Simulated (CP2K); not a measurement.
**C2H8Si (dimethylsilane) at PBE/DZVP-MOLOPT-SR-GTH (core potential)**

What is the energy change on altering one bond length of C2H8Si (dimethylsilane) at PBE/DZVP-MOLOPT-SR-GTH (core potential)? 

Program for the calculation: CP2K 2026.2.

1 further run of the same task is left out (set aside as unsound or not needed).

**The experiment to reproduce.**

NIST CCCBDB quotes, for the gas: dipole moment 0.75 D.

How close the calculation comes is told below.

## 1. Starting point

The species is C2H8Si (11 atoms), meant as a singlet with charge 0. As SMILES, `C[SiH2]C`. The shape is that of a PBE0-D4/def2-TZVP optimisation.

Bond lengths: C1–Si2 1.872 Å, Si2–C3 1.872 Å, C1–H4 1.092 Å, C1–H5 1.093 Å, C1–H6 1.093 Å, Si2–H7 1.491 Å, Si2–H8 1.491 Å, C3–H9 1.093 Å, C3–H10 1.092 Å, C3–H11 1.093 Å. Some angles: C1–Si2–C3 111.5°, C1–Si2–H7 109.5°, C1–Si2–H8 109.5°, C3–Si2–H7 109.5°, C3–Si2–H8 109.5°, Si2–C1–H4 111.0°, Si2–C1–H5 110.9°, Si2–C1–H6 110.9°, Si2–C3–H9 110.9°, Si2–C3–H10 111.0°.

## 2. A single-point energy at PBE/DZVP-MOLOPT-SR-GTH (core potential)

The input, molecule.inp:

```
&GLOBAL
    PROJECT_NAME molecule
    RUN_TYPE ENERGY
    PRINT_LEVEL MEDIUM
&END
&FORCE_EVAL
    METHOD Quickstep
    &DFT
        BASIS_SET_FILE_NAME BASIS_MOLOPT
        POTENTIAL_FILE_NAME GTH_POTENTIALS
        CHARGE 0
        MULTIPLICITY 1
        &QS
            METHOD GPW
            EPS_DEFAULT 1.0E-10
        &END
        &MGRID
            CUTOFF 400
            REL_CUTOFF 50
            NGRIDS 4
        &END
        &POISSON
            PERIODIC NONE
            POISSON_SOLVER MULTIPOLE
        &END
        &SCF
            SCF_GUESS ATOMIC
            EPS_SCF 1.0E-06
            MAX_SCF 30
            &OT ON
                MINIMIZER DIIS
                PRECONDITIONER FULL_ALL
            &END
            &OUTER_SCF
                EPS_SCF 1.0E-06
                MAX_SCF 8
            &END
        &END
        &XC
            &XC_FUNCTIONAL PBE
            &END
        &END
        &PRINT
            &MOMENTS
                PERIODIC F
                REFERENCE COM
                MAX_MOMENT 1
            &END
            &MO_CUBES
                NLUMO 1
                NHOMO -1
                WRITE_CUBE F
            &END
            &HIRSHFELD OFF
            &END
        &END
    &END
    &SUBSYS
        &CELL
            ABC [angstrom] 11.1 10.2 10
            PERIODIC NONE
        &END
        &COORD
            UNIT bohr
            C     -1.9845904     1.8277431    -1.2494869
            Si    -0.5843033    -1.2343691    -0.1655400
            C      2.5447052    -0.7413396     1.4091688
            H     -3.8093099     1.5248200    -2.1658151
            H     -0.7402057     2.7676929    -2.6036647
            H     -2.2769310     3.1084105     0.3441191
            H     -0.2643727    -2.9559096    -2.3736850
            H     -2.3528980    -2.4931157     1.6314006
            H      3.8894343     0.1421074     0.1141395
            H      3.3497285    -2.5360125     2.0359909
            H      2.3523311     0.4822581     3.0619232
        &END
        &TOPOLOGY
            &CENTER_COORDINATES
            &END
        &END
        &KIND C
            BASIS_SET DZVP-MOLOPT-SR-GTH-q4
            POTENTIAL GTH-PBE-q4
        &END
        &KIND Si
            BASIS_SET DZVP-MOLOPT-SR-GTH-q4
            POTENTIAL GTH-PBE-q4
        &END
        &KIND H
            BASIS_SET DZVP-MOLOPT-SR-GTH-q1
            POTENTIAL GTH-PBE-q1
        &END
    &END
&END
```

Command:

```bash
$ OMP_NUM_THREADS=1 cp2k.psmp molecule.inp > molecule.out
```

What it wrote:

```text
CP2K| version string:                                       CP2K version 2026.2
[...]
 GLOBAL| Method name                                                        CP2K
[...]
 GLOBAL| Run type                                                         ENERGY
[...]
 DFT| Spin restricted Kohn-Sham (RKS) calculation                            RKS
 DFT| Multiplicity                                                             1
[...]
 DFT| Charge                                                                   0
[...]
 FUNCTIONAL| PBE:
 QS| Method:                                                                 GPW
[...]
 QS| Density cutoff [a.u.]:                                                200.0
[...]
 QS| Relative density cutoff [a.u.]:                                        25.0
[...]
                             - Atoms:                                         11
[...]
                             - Spherical basis functions:                     79
[...]
 Number of electrons:                                                         20
[...]
     1 OT DIIS     0.15E+00    1.5     0.18877761       -18.4011801680 -1.84E+01
[...]
    18 OT DIIS     0.15E+00    1.6     0.00000096       -20.0581590698 -8.93E-11
  *** SCF run converged in    18 steps ***
[...]
  Overlap energy of the core charge distribution:               0.00000176101676
  Self energy of the core charge distribution:                -48.21179995262658
  Core Hamiltonian energy:                                     14.60720264357407
  Hartree energy:                                              21.12669423332522
  Exchange-correlation energy:                                 -7.58025775506474
  Total energy:                                               -20.05815906977526
[...]
                     Mulliken Population Analysis
 #  Atom  Element  Kind  Atomic population                           Net charge
       1     C        1          4.411846                             -0.411846
       2     Si       2          3.765071                              0.234929
       3     C        1          4.411886                             -0.411886
       4     H        3          0.917001                              0.082999
       5     H        3          0.915674                              0.084326
       6     H        3          0.915673                              0.084327
       7     H        3          0.957267                              0.042733
       8     H        3          0.957285                              0.042715
       9     H        3          0.915675                              0.084325
      10     H        3          0.916960                              0.083040
      11     H        3          0.915662                              0.084338
 # Total charge                             20.000000                  0.000000
[...]
  Dipole moment [Debye]
    X=  0.2814009E+00 Y=  0.5811447E+00 Z=  0.7988293E-01  Total=      0.6506128
[...]
 HOMO - LUMO gap [eV] :    8.524082
 ENERGY| Total FORCE_EVAL ( QS ) energy [hartree]            -20.058159069775265
[...]
```

It took 31 s on 1 thread of Arm Neoverse V1, shared host; peak memory 0.86 GiB.

## 3. The distorted shape at the same level

The input, job.inp:

```
&global
  project job
  run_type ENERGY
  print_level MEDIUM
&end global

&force_eval
  method QUICKSTEP
  &dft
    basis_set_file_name BASIS_MOLOPT
    potential_file_name GTH_POTENTIALS
    charge 0
    multiplicity 1
    &qs
      method GPW
      eps_default 1.0E-10
    &end qs
    &mgrid
      cutoff 400
      rel_cutoff 50
      ngrids 4
    &end mgrid
    &poisson
      periodic NONE
      poisson_solver MULTIPOLE
    &end poisson
    &scf
      scf_guess ATOMIC
      eps_scf 1.0E-06
      max_scf 80
      added_mos 3
      &diagonalization
        algorithm STANDARD
      &end diagonalization
      &mixing
        method DIRECT_P_MIXING
        alpha 0.4
      &end mixing
    &end scf
    &xc
      &xc_functional PBE
      &end xc_functional
    &end xc
    &print
      &moments
        periodic F
        reference COM
        max_moment 1
      &end moments
      &mo ON
        energies T
        occupation_numbers T
        ndigits 6
        &each
          qs_scf 0
        &end each
        add_last NUMERIC
      &end mo
      &hirshfeld OFF
      &end hirshfeld
    &end print
  &end dft
  &subsys
    &cell
      abc [angstrom] 11.1 10.8 10
      periodic NONE
    &end cell
    &coord
      C      4.478600     6.055760     4.217550
      Si     5.219600     4.435360     4.791150
      C      6.875400     4.696260     5.624450
      H      3.513000     5.895460     3.732650
      H      5.137100     6.553160     3.500950
      H      4.200135     7.275640     5.735517
      H      5.388900     3.524360     3.622650
      H      4.283700     3.769260     5.742050
      H      7.587000     5.163760     4.939150
      H      7.301400     3.746560     5.956150
      H      6.773600     5.343760     6.499050
    &end coord
    &kind C
      basis_set DZVP-MOLOPT-SR-GTH-q4
      potential GTH-PBE-q4
    &end kind
    &kind Si
      basis_set DZVP-MOLOPT-SR-GTH-q4
      potential GTH-PBE-q4
    &end kind
    &kind H
      basis_set DZVP-MOLOPT-SR-GTH-q1
      potential GTH-PBE-q1
    &end kind
  &end subsys
&end force_eval
```

Command:

```bash
$ OMP_NUM_THREADS=1 cp2k.psmp -i job.inp -o job.out
```

What it wrote, cut to the lines that bear on the results:

```text
CP2K| version string:                                       CP2K version 2026.2
[...]
 GLOBAL| Method name                                                        CP2K
[...]
 GLOBAL| Run type                                                         ENERGY
[...]
 DFT| Spin restricted Kohn-Sham (RKS) calculation                            RKS
 DFT| Multiplicity                                                             1
[...]
 DFT| Charge                                                                   0
[...]
 FUNCTIONAL| PBE:
 QS| Method:                                                                 GPW
[...]
 QS| Density cutoff [a.u.]:                                                200.0
[...]
 QS| Relative density cutoff [a.u.]:                                        25.0
[...]
                             - Atoms:                                         11
[...]
                             - Spherical basis functions:                     79
[...]
 Number of electrons:                                                         20
[...]
     1 P_Mix/Diag. 0.40E+00    1.6     1.24480003       -18.7195279766 -1.87E+01
[...]
    15 DIIS/Diag.  0.25E-06    1.8     0.00000021       -19.9225922510 -4.37E-12
  *** SCF run converged in    15 steps ***
[...]
  Overlap energy of the core charge distribution:               0.00000147132631
  Self energy of the core charge distribution:                -48.21179995262658
  Core Hamiltonian energy:                                     14.35277109708358
  Hartree energy:                                              21.38262397413319
  Exchange-correlation energy:                                 -7.44618884087957
  Total energy:                                               -19.92259225096306
[...]
                     Mulliken Population Analysis
 #  Atom  Element  Kind  Atomic population                           Net charge
       1     C        1          4.396396                             -0.396396
       2     Si       2          3.826341                              0.173659
       3     C        1          4.411151                             -0.411151
       4     H        3          0.941298                              0.058702
[...]
  Dipole moment [Debye]
    X=  0.2399782E+00 Y=  0.6881000E+00 Z=  0.2149377E+00  Total=      0.7597825
 ENERGY| Total FORCE_EVAL ( QS ) energy [hartree]            -19.922592250963064
[...]
```

It took 28 s on 1 thread of Arm Neoverse V1, shared host; peak memory 0.91 GiB.

## 4. Outcome

At PBE/DZVP-MOLOPT-SR-GTH (core potential):

```
                                                         quantity         value
                                        first shape: total energy  -20.05816 Eh
                                       first shape: dipole moment        0.65 D
                                         first shape: HOMO energy      -7.42 eV
                                         first shape: LUMO energy       1.11 eV
                                       first shape: HOMO–LUMO gap       8.52 eV
                                    distorted shape: total energy  -19.92259 Eh
                                   distorted shape: dipole moment        0.76 D
                                     distorted shape: HOMO energy      -6.43 eV
                                     distorted shape: LUMO energy      -1.91 eV
                                   distorted shape: HOMO–LUMO gap       4.52 eV
energy change with the C1–H6 bond stretched from 1.093 to 1.967 Å      3.689 eV
```

In words: With the C1–H6 bond stretched from 1.093 to 1.967 Å the energy rises by 3.69 eV (85 kcal/mol). The first shape isn't relaxed at this level, so the change isn't measured from a minimum. A restricted reference can't describe the breaking bond well at this length. Experiment gives 0.75 D for the dipole moment (NIST CCCBDB), so the computed value is 0.10 D (13 %) too low.
